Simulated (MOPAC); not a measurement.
A run for MOPAC: PM7 on SO, 2S+1 = 3, a spin state set in the input, which need not be the lowest, a point of a bond scan (R = 1.447 Å).

```
PM7 1SCF PRECISE CHARGE=0 UHF MS=1 THREADS=1
OS

O      0.00000000 1     0.00000000 1     0.00000000 1
S      0.00000000 1     0.00000000 1     1.44683800 1
```

Output:

```
*******************************************************************************
 **                                                                           **
 **                              MOPAC v23.2.5                                **
 **                                                                           **
 *******************************************************************************
 ** MOPAC's Digital Object Identifier: https://doi.org/10.5281/zenodo.6511958 **
 **                                                                           **
 ** Please cite the open-source release paper for use of this MOPAC version:  **
 ** J. E. Moussa and J. J. P. Stewart (2026)                                  **
 ** MOPAC: An open-source semiempirical molecular orbital program             **
 ** J. Open Source Softw., 11(119), 8025, https://doi.org/10.21105/joss.08025 **
 *******************************************************************************

                              PM7 CALCULATION RESULTS

 *******************************************************************************
 *  PM7        - The PM7 Hamiltonian to be used
 *  UHF        - UNRESTRICTED HARTREE-FOCK CALCULATION
 *
 *
 *
 *                 CHARGE ON SYSTEM = 0
 *
 *
 *
 *  MS=        - IN MECI, MAGNETIC COMPONENT OF SPIN =  1.0
 *  PRECISE    - TIGHTER CRITERIA TO BE USED
 *  1SCF       - DO 1 SCF AND THEN STOP
 *  THREADS=1  - MULTI-THREADING NOT USED
 *  T=         - A TIME OF 172800.0 SECONDS REQUESTED
 *  DUMP=N     - RESTART FILE WRITTEN EVERY 7200.0 SECONDS REQUESTED
 *******************************************************************************
PM7 1SCF PRECISE CHARGE=0 UHF MS=1 THREADS=1
 OS

   ATOM   CHEMICAL          X               Y               Z
  NUMBER   SYMBOL      (ANGSTROMS)     (ANGSTROMS)     (ANGSTROMS)

     1       O          0.00000000  *   0.00000000  *   0.00000000  *
     2       S          0.00000000  *   0.00000000  *   1.44683800  *



          CARTESIAN COORDINATES

    NO.       ATOM           X           Y           Z

     1         O          0.0000      0.0000      0.0000
     2         S          0.0000      0.0000      1.4468

 General Reference for PM7:
 "Optimization of Parameters for Semiempirical Methods VI: More Modifications to the
 NDDO Approximations and Re-optimization of Parameters", J. J. P. Stewart, J. Mol. Mod., 1:32, 19 (2013)
 https://link.springer.com/article/10.1007/s00894-012-1667-x

           Empirical Formula: O S  =     2 atoms



      MOLECULAR POINT GROUP   :   C*v


          UHF CALCULATION, NO. OF ALPHA ELECTRONS =    7
                           NO. OF BETA  ELECTRONS =    5

 -------------------------------------------------------------------------------
 PM7 1SCF PRECISE CHARGE=0 UHF MS=1 THREADS=1
 OS



     1SCF WAS SPECIFIED, SO BFGS WAS NOT USED
     SCF FIELD WAS ACHIEVED


                              PM7 CALCULATION
                                                       MOPAC v23.2.5 Linux




          FINAL HEAT OF FORMATION =         -1.01050 KCAL/MOL =      -4.22795 KJ/MOL


          COSMO AREA              =         66.97 SQUARE ANGSTROMS
          COSMO VOLUME            =         49.97 CUBIC ANGSTROMS

          IONIZATION POTENTIAL    =          9.015352 EV
          ALPHA SOMO LUMO (EV)    =         -9.015 -0.476
          BETA  SOMO LUMO (EV)    =        -12.605 -1.223
          NO. OF ALPHA ELECTRONS  =          7
          NO. OF BETA  ELECTRONS  =          5
          MOLECULAR WEIGHT        =         48.0594         POINT GROUP:  C*v

          MOLECULAR DIMENSIONS (Angstroms)

            Atom       Atom       Distance
            S     2    O     1     1.44684
            S     2    O     1     0.00000
            O     1    S     2     0.00000


          SCF CALCULATIONS        =          1





   ATOM   CHEMICAL          X               Y               Z
  NUMBER   SYMBOL      (ANGSTROMS)     (ANGSTROMS)     (ANGSTROMS)

     1       O          0.00000000  *   0.00000000  *   0.00000000  *
     2       S          0.00000000  *   0.00000000  *   1.44683800  *

                             CARTESIAN COORDINATES

   1    O        0.000000000     0.000000000     0.000000000
   2    S        0.000000000     0.000000000     1.446838000


           Empirical Formula: O S  =     2 atoms



      MOLECULAR POINT GROUP   :   C*v


          ALPHA EIGENVALUES
 -32.01555 -22.25144 -14.53403 -14.53403 -14.03684  -9.01535  -9.01535  -0.47643
   1.56947   1.56947   1.73065   1.73065   3.74474


           BETA EIGENVALUES
 -29.44177 -19.06870 -12.96982 -12.96982 -12.60496  -1.22332  -1.22332   0.15484
   2.29963   2.29963   2.53234   2.53234   4.28546


              NET ATOMIC CHARGES AND DIPOLE CONTRIBUTIONS

  ATOM NO.   TYPE          CHARGE      No. of ELECS.   s-Pop       p-Pop       d-Pop
    1          O          -0.425179        6.4252     1.89703     4.52815
    2          S           0.425179        5.5748     1.92859     3.33468     0.31155
 DIPOLE           X         Y         Z       TOTAL
 POINT-CHG.     0.000     0.000     2.955     2.955
 HYBRID         0.000    -0.000    -0.867     0.867
 SUM            0.000    -0.000     2.088     2.088


          ATOMIC ORBITAL ELECTRON POPULATIONS

     Atom    s        px        py        pz      x^2-y^2     xz        z^2       yz        xy
    1  O   1.89703   1.59885   1.59885   1.33044
    2  S   1.92859   1.29318   1.29318   0.74833   0.00000   0.10797   0.09561   0.10797   0.00000


                    (SZ)    =    1.000000
                    (S**2)  =    2.012951


          ATOMIC ORBITAL SPIN POPULATIONS

    Atom   Total    s     px     py     pz   x^2-y^2  xz     z^2    yz     xy
         Atomic
    1  O  0.6201  0.018  0.294  0.294  0.014
    2  S  1.3799  0.014  0.646  0.646 -0.053 -0.000  0.060  0.007  0.060  0.000

 **********************
 *                    *
 * JOB ENDED NORMALLY *
 *                    *
 **********************




 == MOPAC DONE ==
```

The run finished.

Cost: very roughly 0.04 core-seconds.
